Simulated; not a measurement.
# OH (SMILES [OH]): UCCSD(T)/3-21G

Aim: the vertical electron affinity of OH at UCCSD(T)/3-21G, from 2 runs. 

The results are computed with an electronic-structure code.

60 further runs of the same task are left out: 60 set aside as unsound or not needed.

**What is known from experiment.**

The best established values for the free radical concern the A ²Σ⁺–X ²Π transition. Comb-referenced laser-induced fluorescence on a cold molecular beam puts the v = 0 origin of A at 971954529.2 MHz for ¹⁶OH and at 973940524.8 MHz for ¹⁶OD, the latter with errors of 0.021 and 0.062 MHz [1]. These are origins of an effective Hamiltonian written in N². The stretch is softer in A than in X, so zero-point energy lowers the origin by roughly 280 cm⁻¹ in OH and 200 cm⁻¹ in OD relative to the difference between the potential minima.

For OD, a fit to earlier term values gives 32528.873 cm⁻¹, counted from the lowest X level [2]. This is about 42 cm⁻¹ above the beam value because the zero of energy differs.

The rotational constants of A (v = 0) are 508601.5809 ± 0.0053 MHz for OH and 271124.841 ± 0.013 MHz for OD [1]. For X (v = 0), a global fit from earlier work gives 555661.4693 and 296158.6891 MHz [1], while another set based on earlier data has 18.5504 and 9.8831 cm⁻¹ [2]. The two OH values differ by about 0.016 cm⁻¹, probably through the form of the Hamiltonian. The spin-orbit constant of X in OH, also from earlier data, is −139.0746 cm⁻¹ [2].

Hyperfine constants of A (v = 0) come from fits that join the beam lines to earlier splittings. For the proton, b_F is 772.077 ± 0.026 MHz and c is 161.732 ± 0.068 MHz; for the deuteron they are 118.468 ± 0.020 and 24.863 ± 0.056 MHz, with eQq₀ = 0.277 ± 0.026 MHz [1]. The ratios of H to D, near 6.5, are those expected from the nuclear moments.

The D ²Σ⁻ state was measured by vacuum-ultraviolet Fourier-transform absorption in discharges through water vapour and helium. Counted from the lowest X level, its v = 0 and v = 1 origins are 81798.3457 ± 0.0084 and 84361.745 ± 0.033 cm⁻¹ in OH, and 81904.8700 ± 0.0092 and 83813.5024 ± 0.0059 cm⁻¹ in OD [2]. The vibrational intervals are thus 2563.40 and 1908.63 cm⁻¹. In OD, B is 8.22893 ± 0.00045 cm⁻¹ for v = 0 and 8.0568 ± 0.0059 cm⁻¹ for v = 1 [2].

Matrix values are less direct. The OH stretch lies at 3548.5 cm⁻¹ in irradiated, carbon-doped solid argon at 10 K [4]. A harmonic frequency for the free radical should be roughly 190 cm⁻¹ higher, mostly through anharmonicity, with some 20 cm⁻¹ due to the matrix. In solid neon at 7 K, OH from photolysed trace water shows sharp lines at 308 and 283 nm [3], which match the 0–0 and 1–0 bands of A–X.

The most doubtful value for structural comparison is B = 15.201 ± 0.014 cm⁻¹ for D (v = 0) in OH, a locally perturbed level fitted with higher-order terms [2]. It is about two per cent below what mass scaling from OD gives.

Sources

[1] "Precision spectra of $A\, ^2\Sigma^+,v'=0 \leftarrow X\, ^2\Pi_{3/2},v''=0,J''=3/2$ transitions in $^{16}$OH and $^{16}$OD" (2018, arXiv:1805.10194)
[2] "High-resolution one-photon absorption spectroscopy of the $D\,{}^2\Sigma^- \leftarrow X\,{}^2\Pi$ system of radical OH and OD" (2017, arXiv:1709.02509)
[3] "Can neutral and ionized PAHs be carriers of the UV extinction bump and the diffuse interstellar bands?" (2011, arXiv:1108.2972)
[4] "Laboratory experiments on the low temperature formation of carbonaceous grains in the ISM" (2017, arXiv:1710.08445)

The runs below aren't set against these values.

## Step 1: The molecule

OH: 2 atoms, total charge 0, spin state doublet. SMILES: `[OH]`. The shape is that of a PBE0-D4/def2-TZVP optimisation.

Bond lengths: O1–H2 0.973 Å.

## Step 2: A single-point energy at UCCSD(T)/3-21G

Input file in.yaml:

```yaml
crystal:
  periodic: [false, false, false]
  atoms:
    - {symbol: O, position_ang: [0.415880, -0.133150, 0.214550]}
    - {symbol: H, position_ang: [-0.415880, 0.133150, -0.214550]}
basis:
  gaussian:
    orbitals: 3-21G.json
magnetization:
  spin_polarized: true
  initial_magnetization: 1
correlation:
  method: ccsd_t
  frozen_orbitals: {H: 0, O: 1}
accuracy: high
scf:
  omitted_lower_state_checks: [cluster_reference, increment]
```

The basis set 3-21G is read from a file made from the Basis Set Exchange's data (not shown).

Command:

```console
dft run in.yaml --threads 1 --pin off --max-ram 3480MiB --events-out events.jsonl --progress --plain --runs-dir runs
```

Standard output (excerpt; [...] marks lines left out):

```text
Warning: RAYON_NUM_THREADS=1 ignored (pool sized by the plan → 1); use --threads N
Functional definition: HF
  name "HF"
[...]
150 factors; integrals over basis functions are off by at most 5.3e-9 eV
[...]
mean field -2040.04007304 eV, -74.9700898954 hartree, gradient 1.4e-8 eV, S^2 0.753150; 2 other end points of the search recorded, 0 dependent functions left out
1 core orbitals not correlated: weight in the atoms' cores, before any rotation towards them, 1.000 or more for the frozen orbitals, at most 0.000 for the correlated occupied ones
reference -2040.04007304 eV, -74.9700898954 hartree; 4, 3 occupied and 6, 7 virtual orbitals, 150 factors
second order -2.30120938 eV of doubles, -0.00000000 eV of singles
cycle   1  -2.46793343 eV  change   -1.7e-1 eV  update   2.4e-2
[...]
cycle  18  -2.54665741 eV  change   6.5e-10 eV  update  3.7e-10
perturbative correction -0.01423108 eV, -0.0005229827 hartree
Total energy: -2042.60096154 eV, -75.0642008118 hartree
Checks for a lower state left out: cluster_reference, increment
```

It took 0.24 s on 1 thread of Arm Neoverse V1, shared host.

## Step 3: The singlet anion, same level

Input file molecule.yaml:

```yaml
crystal:
  periodic: [false, false, false]
  atoms:
    - {symbol: O, position_ang: [0.415880, -0.133150, 0.214550]}
    - {symbol: H, position_ang: [-0.415880, 0.133150, -0.214550]}
basis:
  gaussian:
    orbitals: 3-21G.json
total_charge: -1
correlation:
  method: ccsd_t
  frozen_orbitals: {H: 0, O: 1}
accuracy: high
scf:
  omitted_lower_state_checks: [cluster_reference, increment]
```

The basis set 3-21G is read from a file made from the Basis Set Exchange's data (not shown).

Command:

```console
dft run molecule.yaml --threads 1 --pin off --max-ram 3480MiB --events-out events.jsonl --progress --plain --runs-dir runs
```

Standard output (excerpt; [...] marks lines left out):

```text
Warning: RAYON_NUM_THREADS=1 ignored (pool sized by the plan → 1); use --threads N
Functional definition: HF
  name "HF"
[...]
150 factors; integrals over basis functions are off by at most 5.3e-9 eV
[...]
mean field -2037.22592534 eV, -74.8666718750 hartree, gradient 2.5e-8 eV, S^2 0.000000; 0 other end points of the search recorded, 0 dependent functions left out
1 core orbitals not correlated: weight in the atoms' cores, before any rotation towards them, 1.000 or more for the frozen orbitals, at most 0.000 for the correlated occupied ones
reference -2037.22592534 eV, -74.8666718750 hartree; 4, 4 occupied and 6, 6 virtual orbitals, 150 factors
second order -2.95574224 eV of doubles, -0.00000000 eV of singles
cycle   1  -3.04159697 eV  change   -8.6e-2 eV  update   2.8e-2
[...]
cycle  17  -3.12389116 eV  change   2.7e-10 eV  update  3.8e-10
perturbative correction -0.02945995 eV, -0.0010826334 hartree
Total energy: -2040.37927645 eV, -74.9825553910 hartree
Checks for a lower state left out: cluster_reference, increment
```

Run time: 0.12 s. Hardware: 1 thread of Arm Neoverse V1, shared host.

## Step 4: Outcome

At UCCSD(T)/3-21G, 1 core orbital frozen:

| quantity | value |
| --- | --- |
| doublet OH: total energy | -75.06420 Eh |
| doublet OH: correlation energy (1 core orbital frozen) | -94.1 mEh |
| doublet OH: (T) correction | -0.52 mEh |
| doublet OH: ⟨S²⟩ of the reference determinant | 0.753 |
| doublet OH: T1 diagnostic | 0.005 |
| singlet anion: total energy | -74.98256 Eh |
| singlet anion: correlation energy (1 core orbital frozen) | -115.9 mEh |
| singlet anion: (T) correction | -1.08 mEh |
| singlet anion: T1 diagnostic | 0.004 |
| vertical electron affinity (to the singlet anion) | -2.222 eV |

In words: The anion lies 2.22 eV (214 kJ/mol) above the neutral: the electron isn't bound at this level, and such a value depends on the basis. Without diffuse functions anions come out too high. The triples (doublet OH) make up 0.6 % of the correlation energy. The triples (singlet anion) make up 0.9 % of the correlation energy.
